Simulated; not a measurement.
# SiH₂O (singlet): from Hartree-Fock to the top rungs at distance Si1–O2 = 3.050 Å, cc-pVDZ

Aim: climb from Hartree-Fock through coupled cluster and multireference methods for SiH₂O (singlet) at one geometry and basis, and see what each rung misses.

Program: an electronic-structure code, Gaussian basis. Level of theory: cc-pVDZ, core rule «outside noble gas», up to 6 orbitals frozen. These are calculated values, not measurements.

The runs, in order: UHF; CCSD(T) on RHF; CCSD(T) on UHF; BCCD(T) on RHF; CISD; CCSDT(Q) on RHF; CCSDT(Q) on UHF; CCSDTQ on RHF; CASSCF and MRCISD+Q, 2 electrons in 2 orbitals; CASSCF and NEVPT2, 2 electrons in 2 orbitals; CASSCF and MRCISD+Q, 12 electrons in 10 orbitals; CASSCF and NEVPT2, 12 electrons in 10 orbitals.

8 further runs of the same task are left out: 8 for a known fault of the program. Runs told in other sessions of the task aren't counted.

## Step 1: The system

The geometry derives from a PBE0/def2-TZVP stationary point (not a proven minimum). One bond is set to the value named and the two fragments are kept rigid.

4 atoms, charge 0, spin multiplicity 1.

Atoms are counted from 1 here; the program's logs count them from 0.

Bond lengths: Si1–H3 1.532 Å, O2–H4 0.961 Å.

In the tables R marks a restricted determinant and U an unrestricted one; 'valence' is the active space of 12 electrons in 10 orbitals; 'pair' is the active space of 2 electrons in 2 orbitals; energies count from the table's Hartree-Fock row.

## Step 2: UHF

in.yaml

```yaml
crystal:
  periodic: [false, false, false]
  atoms:
    - {symbol: Si, position_ang: [0.000000, -0.205563, 1.112476]}
    - {symbol: O, position_ang: [0.000000, 0.310893, -1.893480]}
    - {symbol: H, position_ang: [0.000000, 1.279578, 1.486985]}
    - {symbol: H, position_ang: [0.000000, -0.486626, -2.429414]}
basis:
  gaussian: {orbitals: cc-pVDZ}
magnetization: {spin_polarized: true, initial_magnetization: 0}
hamiltonian: {xc: hf}
output: {orbitals: {seedname: orbitals}}
```

Started as:

```console
> dft run in.yaml --threads 1 --pin off --events-out ev --progress --plain --max-ram 2816MiB --backend cpu
```

The program printed:

```text
Functional definition: HF
  name "HF"
  cite "Fock, Z. Phys. 61, 126 (1930) doi:10.1007/BF01340294"
  parent pbe
  exchange = exact_x
  correlation = 0
404 factors; integrals over basis functions are off by at most 1.5e-3 eV
mean field evaluation 1: about -9919.7538 eV, gradient 3.3e1 eV
mean field evaluation 2: about -9919.7686 eV, gradient 3.3e1 eV
mean field evaluation 4: about -9923.9891 eV, gradient 1.2e1 eV
mean field evaluation 8: about -9925.2754 eV, gradient 2.7e-1 eV
mean field evaluation 16: about -9925.3067 eV, gradient 4.6e-1 eV
mean field evaluation 32: about -9927.4792 eV, gradient 4.7e-1 eV
mean field evaluation 64: about -9926.7345 eV, gradient 4.4e0 eV
mean field evaluation 96: about -9927.5192 eV, gradient 9.1e-2 eV
mean field evaluation 128: about -9927.5499 eV, gradient 1.2e-1 eV
mean field evaluation 160: about -9927.3580 eV, gradient 5.0e-1 eV
mean field evaluation 192: about -9927.4342 eV, gradient 7.8e-2 eV
mean field evaluation 224: about -9927.3969 eV, gradient 7.0e-2 eV
mean field evaluation 256: about -9923.2129 eV, gradient 1.4e1 eV
mean field evaluation 288: about -9927.3837 eV, gradient 7.1e-1 eV
mean field evaluation 320: about -9923.8177 eV, gradient 1.9e0 eV
mean field evaluation 352: about -9927.4508 eV, gradient 6.3e-1 eV
mean field evaluation 384: about -9927.3969 eV, gradient 1.5e-1 eV
mean field -9927.55346896 eV, -364.8308608470 hartree, gradient 3.1e-6 eV, S^2 1.020592; 8 other end points of the search recorded, 0 dependent functions left out
reference -9927.55346896 eV, -364.8308608470 hartree; 12, 12 occupied and 30, 30 virtual orbitals, 404 factors
Total energy: -9927.55346896 eV, -364.8308608470 hartree
```

Run time: 1.8 s. Hardware: 1 thread of AMD EPYC 7R13, shared host.

From the report: ⟨S²⟩ of the determinant 1.021 (pure singlet: 0.00). The determinant of HF (⟨S²⟩ 1.02) is far from a pure spin state, so its energy mixes those of several spin states; that is harmless only where they are near-degenerate.

The unrestricted solution breaks the spin symmetry, so the restricted determinant is unstable here.

## Step 3: CCSD(T) on RHF

Edit in.yaml of step 2 so:

```diff
@@ -9,4 +9,3 @@
   gaussian: {orbitals: cc-pVDZ}
-magnetization: {spin_polarized: true, initial_magnetization: 0}
-hamiltonian: {xc: hf}
-output: {orbitals: {seedname: orbitals}}
+magnetization: {spin_polarized: false}
+correlation: {method: ccsd_t, electrons: outside_noble_gas}
```

Same command.

The program printed (excerpt; [...] marks lines left out):

```text
Functional definition: HF
  name "HF"
  cite "Fock, Z. Phys. 61, 126 (1930) doi:10.1007/BF01340294"
  parent pbe
[...]
404 factors; integrals over basis functions are off by at most 1.5e-3 eV
[...]
mean field -9925.28654478 eV, -364.7475529198 hartree, gradient 1.6e-6 eV, S^2 0.000000; 0 other end points of the search recorded, 0 dependent functions left out; unrestricted orbitals would lower it
[...]
unrestricted determinant -9927.55346896 eV, -364.8308608470 hartree, S^2 1.0206
6 core orbitals not correlated: weight in the atoms' cores, before any rotation towards them, 1.000 or more for the frozen orbitals, at most 0.000 for the correlated occupied ones
reference -9925.28654478 eV, -364.7475529198 hartree; 6, 6 occupied and 30, 30 virtual orbitals, 404 factors
second order -8.10769543 eV of doubles, -0.00000000 eV of singles
cycle   1  -8.07824783 eV  change   -1.9e-1 eV  update   1.9e-1
[...]
cycle  18  -8.96514173 eV  change    1.6e-6 eV  update   4.2e-6
perturbative correction -0.63747713 eV, -0.0234268526 hartree
WARN: these amplitudes may be one of several solutions (largest doubles amplitude 0.35, level shift 0.81 eV)
Total energy: -9934.88916364 eV, -365.1004426542 hartree
```

Wall time 2.6 s (1 thread of AMD EPYC 7R13, shared host).

From the report: correlation -9.6026 eV; T1 0.068; largest double amplitude 0.35. The report flags that the cluster equations may have other roots.

## Step 4: CCSD(T) on UHF

Edit in.yaml of step 3 so:

```diff
@@ -9,3 +9,3 @@
   gaussian: {orbitals: cc-pVDZ}
-magnetization: {spin_polarized: false}
+magnetization: {spin_polarized: true, initial_magnetization: 0}
 correlation: {method: ccsd_t, electrons: outside_noble_gas}
```

The command is unchanged.

The program printed (excerpt; [...] marks lines left out):

```text
Functional definition: HF
  name "HF"
  cite "Fock, Z. Phys. 61, 126 (1930) doi:10.1007/BF01340294"
  parent pbe
[...]
404 factors; integrals over basis functions are off by at most 1.5e-3 eV
[...]
mean field -9927.55346896 eV, -364.8308608470 hartree, gradient 9.6e-7 eV, S^2 1.020592; 29 other end points of the search recorded, 0 dependent functions left out
determinant -9927.55346896 eV, -364.8308608470 hartree, with singles and doubles -9934.47684787 eV, -365.0852903288 hartree
determinant -9927.43713916 eV, -364.8265858054 hartree, with singles and doubles -9934.33526860 eV, -365.0800873868 hartree
determinant -9927.39717824 eV, -364.8251172690 hartree, with singles and doubles -9934.45061730 eV, -365.0843263734 hartree
determinant -9927.11644087 eV, -364.8148003606 hartree, with singles and doubles -9934.05469673 eV, -365.0697765607 hartree
[...]
determinant -9927.43713916 eV, -364.8265858054 hartree, with singles and doubles -9934.33804685 eV, -365.0801894857 hartree
determinant -9927.39717824 eV, -364.8251172690 hartree, with singles and doubles -9934.48903112 eV, -365.0857380553 hartree
determinant -9927.11644087 eV, -364.8148003606 hartree, with singles and doubles -9934.05493305 eV, -365.0697852453 hartree
determinant -9925.28654478 eV, -364.7475529198 hartree, with singles and doubles -9934.25169079 eV, -365.0770159589 hartree
6 core orbitals not correlated: weight in the atoms' cores, before any rotation towards them, 1.000 or more for the frozen orbitals, at most 0.000 for the correlated occupied ones
reference -9927.39717824 eV, -364.8251172690 hartree; 6, 6 occupied and 30, 30 virtual orbitals, 404 factors
second order -5.94357758 eV of doubles, -0.00000000 eV of singles
cycle   1  -7.09185193 eV  change    9.5e-7 eV  update   3.9e-6
perturbative correction -0.15181316 eV, -0.0055790309 hartree
Total energy: -9934.64084334 eV, -365.0913170514 hartree
```

Run time: 12 s. Hardware: 1 thread of AMD EPYC 7R13, shared host.

From the report: ⟨S²⟩ of the determinant 0.964 (pure singlet: 0.00); correlation -7.2437 eV; T1 0.042; largest double amplitude 0.11. The determinant of CCSD(T) (⟨S²⟩ 0.96) is far from a pure spin state, so its energy mixes those of several spin states; high orders of coupled cluster remove much of that, low ones don't.

## Step 5: BCCD(T) on RHF

Edit in.yaml of step 4 so:

```diff
@@ -9,3 +9,3 @@
   gaussian: {orbitals: cc-pVDZ}
-magnetization: {spin_polarized: true, initial_magnetization: 0}
-correlation: {method: ccsd_t, electrons: outside_noble_gas}
+magnetization: {spin_polarized: false}
+correlation: {method: bccd_t, electrons: outside_noble_gas}
```

Same command.

The program printed (excerpt; [...] marks lines left out):

```text
Functional definition: HF
  name "HF"
  cite "Fock, Z. Phys. 61, 126 (1930) doi:10.1007/BF01340294"
  parent pbe
[...]
404 factors; integrals over basis functions are off by at most 1.5e-3 eV
[...]
mean field -9925.28654478 eV, -364.7475529198 hartree, gradient 1.6e-6 eV, S^2 0.000000; 0 other end points of the search recorded, 0 dependent functions left out; unrestricted orbitals would lower it
[...]
unrestricted determinant -9927.55346896 eV, -364.8308608470 hartree, S^2 1.0206
6 core orbitals not correlated: weight in the atoms' cores, before any rotation towards them, 1.000 or more for the frozen orbitals, at most 0.000 for the correlated occupied ones
reference -9925.28654478 eV, -364.7475529198 hartree; 6, 6 occupied and 30, 30 virtual orbitals, 404 factors
second order -8.10769543 eV of doubles, -0.00000000 eV of singles
cycle   1  -8.02969785 eV  change   -1.4e-1 eV  update   1.9e-1
[...]
cycle  17  -8.93656630 eV  change   -5.3e-6 eV  update   7.3e-6
perturbative correction -0.53632217 eV, -0.0197094761 hartree
WARN: these amplitudes may be one of several solutions (largest doubles amplitude 0.34, level shift 0.81 eV)
Total energy: -9934.75943325 eV, -365.0956751500 hartree
```

It took 2.8 s on 1 thread of AMD EPYC 7R13, shared host.

From the report: correlation -9.4729 eV; largest double amplitude 0.34. The report flags that the cluster equations may have other roots.

## Step 6: CISD

Edit in.yaml of step 5 so:

```diff
@@ -9,3 +9,2 @@
   gaussian: {orbitals: cc-pVDZ}
-magnetization: {spin_polarized: false}
-correlation: {method: bccd_t, electrons: outside_noble_gas}
+correlation: {active_space: {ras: {orbitals: [6, 0, 30], electrons: 12, max_holes: 2, max_particles: 2}, fixed_orbitals: true}}
```

Same command.

The program printed:

```text
Functional definition: HF
  name "HF"
  cite "Fock, Z. Phys. 61, 126 (1930) doi:10.1007/BF01340294"
  parent pbe
  exchange = exact_x
  correlation = 0
404 factors; integrals over basis functions are off by at most 1.5e-3 eV
mean field evaluation 1: about -9919.7717 eV, gradient 4.7e1 eV
mean field evaluation 2: about -9919.7728 eV, gradient 4.7e1 eV
mean field evaluation 4: about -9924.0010 eV, gradient 1.7e1 eV
mean field evaluation 8: about -9925.2867 eV, gradient 3.6e-1 eV
mean field -9925.28654478 eV, -364.7475529198 hartree, gradient 1.6e-6 eV, S^2 0.000000; 0 other end points of the search recorded, 0 dependent functions left out
reference -9925.28654478 eV, -364.7475529198 hartree; 12, 12 occupied and 30, 30 virtual orbitals, 404 factors
state -9933.18294495 eV, -365.0377402737 hartree
Total energy: -9933.18294495 eV, -365.0377402737 hartree
```

It took 0.69 s on 1 thread of AMD EPYC 7R13, shared host.

From the report: 24,391 determinants.

## Step 7: CCSDT(Q) on RHF

Edit in.yaml of step 6 so:

```diff
@@ -9,2 +9,3 @@
   gaussian: {orbitals: cc-pVDZ}
-correlation: {active_space: {ras: {orbitals: [6, 0, 30], electrons: 12, max_holes: 2, max_particles: 2}, fixed_orbitals: true}}
+magnetization: {spin_polarized: false}
+correlation: {method: ccsdt_q, electrons: outside_noble_gas}
```

The command is unchanged.

The program printed (excerpt; [...] marks lines left out):

```text
Functional definition: HF
  name "HF"
  cite "Fock, Z. Phys. 61, 126 (1930) doi:10.1007/BF01340294"
  parent pbe
[...]
731 factors; integrals over basis functions are off by at most 1.9e-7 eV
[...]
mean field -9925.28656770 eV, -364.7475537621 hartree, gradient 1.6e-6 eV, S^2 0.000000; 0 other end points of the search recorded, 0 dependent functions left out; unrestricted orbitals would lower it
[...]
unrestricted determinant -9927.55352286 eV, -364.8308628277 hartree, S^2 1.0206
6 core orbitals not correlated: weight in the atoms' cores, before any rotation towards them, 1.000 or more for the frozen orbitals, at most 0.000 for the correlated occupied ones
reference -9925.28656770 eV, -364.7475537621 hartree; 6, 6 occupied and 30, 30 virtual orbitals, 731 factors
second order -8.10777246 eV of doubles, -0.00000000 eV of singles
cycle   1  -8.07826993 eV  change   -1.9e-1 eV  update   2.1e-1
[...]
cycle   8  -9.55011646 eV  change   -1.0e-7 eV  update   3.0e-7
perturbative correction -0.39652429 eV, -0.0145719991 hartree
WARN: these amplitudes may be one of several solutions (largest doubles amplitude 0.46, level shift 0.81 eV)
Total energy: -9935.23320845 eV, -365.1130860676 hartree
```

Run time: 15 s. Hardware: 1 thread of AMD EPYC 7R13, shared host; peak memory 0.28 GiB.

From the report: correlation -9.9466 eV; T1 0.090; largest double amplitude 0.46. The report flags that the cluster equations may have other roots.

## Step 8: CCSDT(Q) on UHF

Edit in.yaml of step 7 so:

```diff
@@ -9,3 +9,3 @@
   gaussian: {orbitals: cc-pVDZ}
-magnetization: {spin_polarized: false}
+magnetization: {spin_polarized: true, initial_magnetization: 0}
 correlation: {method: ccsdt_q, electrons: outside_noble_gas}
```

Same command.

The program printed (excerpt; [...] marks lines left out):

```text
Functional definition: HF
  name "HF"
  cite "Fock, Z. Phys. 61, 126 (1930) doi:10.1007/BF01340294"
  parent pbe
[...]
731 factors; integrals over basis functions are off by at most 1.9e-7 eV
[...]
mean field -9927.55352286 eV, -364.8308628278 hartree, gradient 1.9e-6 eV, S^2 1.020594; 29 other end points of the search recorded, 0 dependent functions left out
determinant -9927.55352286 eV, -364.8308628278 hartree, with singles and doubles -9934.47692385 eV, -365.0852931211 hartree
determinant -9927.43720764 eV, -364.8265883220 hartree, with singles and doubles -9934.33535682 eV, -365.0800906287 hartree
determinant -9927.39722805 eV, -364.8251190993 hartree, with singles and doubles -9934.45067874 eV, -365.0843286313 hartree
determinant -9927.11651605 eV, -364.8148031237 hartree, with singles and doubles -9934.05479086 eV, -365.0697800199 hartree
[...]
determinant -9927.39722805 eV, -364.8251190993 hartree, with singles and doubles -9934.48909185 eV, -365.0857402868 hartree
determinant -9927.11651605 eV, -364.8148031237 hartree, with singles and doubles -9934.05502721 eV, -365.0697887055 hartree
determinant -9925.28656770 eV, -364.7475537621 hartree, with singles and doubles -9934.25173819 eV, -365.0770177008 hartree
6 core orbitals not correlated: weight in the atoms' cores, before any rotation towards them, 1.000 or more for the frozen orbitals, at most 0.000 for the correlated occupied ones
reference -9927.39722805 eV, -364.8251190993 hartree; 6, 6 occupied and 30, 30 virtual orbitals, 731 factors
second order -5.94361651 eV of doubles, -0.00000000 eV of singles
cycle   1  -6.65327257 eV  change   -7.1e-1 eV  update   8.2e-2
[...]
cycle   8  -7.49894025 eV  change   -5.7e-8 eV  update   3.4e-7
perturbative correction -0.18638048 eV, -0.0068493563 hartree
WARN: these amplitudes may be one of several solutions (largest doubles amplitude 0.53, level shift 0.00 eV)
Total energy: -9935.08254878 eV, -365.1075494267 hartree
```

Run time: 76 s. Hardware: 1 thread of AMD EPYC 7R13, shared host; peak memory 0.65 GiB.

From the report: ⟨S²⟩ of the determinant 0.964 (pure singlet: 0.00); correlation -7.6853 eV; T1 0.104; largest double amplitude 0.53. The determinant of CCSDT(Q) (⟨S²⟩ 0.96) is far from a pure spin state, so its energy mixes those of several spin states; high orders of coupled cluster remove much of that, low ones don't. The report flags that the cluster equations may have other roots.

## Step 9: CCSDTQ on RHF

Edit in.yaml of step 8 so:

```diff
@@ -9,3 +9,3 @@
   gaussian: {orbitals: cc-pVDZ}
-magnetization: {spin_polarized: true, initial_magnetization: 0}
-correlation: {method: ccsdt_q, electrons: outside_noble_gas}
+magnetization: {spin_polarized: false}
+correlation: {method: ccsdtq, electrons: outside_noble_gas}
```

Started as:

```console
> dft run in.yaml --threads 2 --pin off --events-out ev --progress --plain --max-ram 16896MiB --backend cuda --devices 0, --max-vram 18GiB
```

The program printed (excerpt; [...] marks lines left out):

```text
Functional definition: HF
  name "HF"
  cite "Fock, Z. Phys. 61, 126 (1930) doi:10.1007/BF01340294"
  parent pbe
[...]
731 factors; integrals over basis functions are off by at most 1.9e-7 eV
[...]
mean field -9925.28656770 eV, -364.7475537621 hartree, gradient 1.6e-6 eV, S^2 0.000000; 0 other end points of the search recorded, 0 dependent functions left out; unrestricted orbitals would lower it
[...]
unrestricted determinant -9927.55352286 eV, -364.8308628277 hartree, S^2 1.0206
6 core orbitals not correlated: weight in the atoms' cores, before any rotation towards them, 1.000 or more for the frozen orbitals, at most 0.000 for the correlated occupied ones
reference -9925.28656770 eV, -364.7475537621 hartree; 6, 6 occupied and 30, 30 virtual orbitals, 731 factors
second order -8.10777246 eV of doubles, -0.00000000 eV of singles
cycle   1  -8.07827322 eV  change   -1.9e-1 eV  update   2.1e-1
[...]
cycle  13  -9.67653179 eV  change    4.3e-7 eV  update   1.1e-6
WARN: these amplitudes may be one of several solutions (largest doubles amplitude 0.43, level shift 0.81 eV)
Total energy: -9934.96309949 eV, -365.1031597465 hartree
```

Run time: 52 s. Hardware: 1 × H100 (card shared with other runs) with 2 threads of AMD EPYC 7R13, shared host; peak host memory 1.5 GiB.

From the report: correlation -9.6765 eV; T1 0.115; largest double amplitude 0.43. The report flags that the cluster equations may have other roots.

## Step 10: CASSCF and MRCISD+Q, 2 electrons in 2 orbitals

Edit in.yaml of step 9 so:

```diff
@@ -9,3 +9,2 @@
   gaussian: {orbitals: cc-pVDZ}
-magnetization: {spin_polarized: false}
-correlation: {method: ccsdtq, electrons: outside_noble_gas}
+correlation: {method: fic_mrcisd_q, electrons: outside_noble_gas, active_space: {window: {electrons: 2, orbitals: 2}}}
```

Started as:

```console
> dft run in.yaml --threads 1 --pin off --events-out ev --progress --plain --max-ram 2816MiB --backend cpu
```

The program printed (excerpt; [...] marks lines left out):

```text
Functional definition: HF
  name "HF"
  cite "Fock, Z. Phys. 61, 126 (1930) doi:10.1007/BF01340294"
  parent pbe
[...]
404 factors; integrals over basis functions are off by at most 1.5e-3 eV
[...]
mean field -9925.28654478 eV, -364.7475529198 hartree, gradient 1.6e-6 eV, S^2 0.000000; 0 other end points of the search recorded, 0 dependent functions left out; unrestricted orbitals would lower it
reference -9925.28654478 eV, -364.7475529198 hartree; 12, 12 occupied and 30, 30 virtual orbitals, 404 factors
state -9927.44644008 eV, -364.8269276080 hartree
contracted CI cycle   1: correlation 0.00000000 eV, 0.0000000000 hartree, residual 2.55e1 eV
contracted CI cycle   2: correlation -6.48365537 eV, -0.2382699401 hartree, residual 3.30e0 eV
contracted CI cycle   3: correlation -6.63406519 eV, -0.2437973990 hartree, residual 9.43e-1 eV
[...]
contracted CI cycle   8: correlation -7.52133746 eV, -0.2764040535 hartree, residual 4.43e-2 eV
contracted CI cycle   9: correlation -7.52138850 eV, -0.2764059292 hartree, residual 2.69e-2 eV
contracted CI cycle  10: correlation -7.52140924 eV, -0.2764066914 hartree, residual 1.51e-2 eV
contracted CI cycle  11: correlation -7.52141456 eV, -0.2764068867 hartree, residual 7.07e-3 eV
contracted CI cycle  12: correlation -7.52141548 eV, -0.2764069208 hartree, residual 2.71e-3 eV
contracted CI cycle  13: correlation -7.52141563 eV, -0.2764069261 hartree, residual 1.16e-3 eV
contracted CI cycle  14: correlation -7.52141565 eV, -0.2764069270 hartree, residual 4.81e-4 eV
contracted CI cycle  15: correlation -7.52141566 eV, -0.2764069272 hartree, residual 2.11e-4 eV
state -9925.81668224 eV, -364.7670351121 hartree; corrected -9934.46998630 eV, -365.0850381711 hartree
state -9927.44644008 eV, -364.8269276080 hartree; corrected -9934.76580268 eV, -365.0959092225 hartree
Total energy: -9934.76580268 eV, -365.0959092225 hartree
```

Run time: 1.1 s. Hardware: 1 thread of AMD EPYC 7R13, shared host.

From the report: 4 determinants; active occupations 1.50, 0.50.

## Step 11: CASSCF and NEVPT2, 2 electrons in 2 orbitals

Edit in.yaml of step 10 so:

```diff
@@ -9,2 +9,2 @@
   gaussian: {orbitals: cc-pVDZ}
-correlation: {method: fic_mrcisd_q, electrons: outside_noble_gas, active_space: {window: {electrons: 2, orbitals: 2}}}
+correlation: {method: sc_nevpt2, electrons: outside_noble_gas, active_space: {window: {electrons: 2, orbitals: 2}}}
```

The command is unchanged.

The program printed (excerpt; [...] marks lines left out):

```text
Functional definition: HF
  name "HF"
  cite "Fock, Z. Phys. 61, 126 (1930) doi:10.1007/BF01340294"
  parent pbe
[...]
404 factors; integrals over basis functions are off by at most 1.5e-3 eV
[...]
mean field -9925.28654478 eV, -364.7475529198 hartree, gradient 1.6e-6 eV, S^2 0.000000; 0 other end points of the search recorded, 0 dependent functions left out; unrestricted orbitals would lower it
reference -9925.28654478 eV, -364.7475529198 hartree; 12, 12 occupied and 30, 30 virtual orbitals, 404 factors
state -9927.44644008 eV, -364.8269276080 hartree
state -9927.44644008 eV, -364.8269276080 hartree; corrected -9933.71418330 eV, -365.0572629230 hartree
state -9925.81668224 eV, -364.7670351121 hartree
state -9925.81668224 eV, -364.7670351121 hartree; corrected -9933.40333082 eV, -365.0458393051 hartree
state -9927.44644008 eV, -364.8269276080 hartree; corrected -9933.71418330 eV, -365.0572629230 hartree
Total energy: -9933.71418330 eV, -365.0572629230 hartree
```

It took 0.64 s on 1 thread of AMD EPYC 7R13, shared host.

From the report: 4 determinants; active occupations 1.50, 0.50.

(Continued in part 2 of 2.)
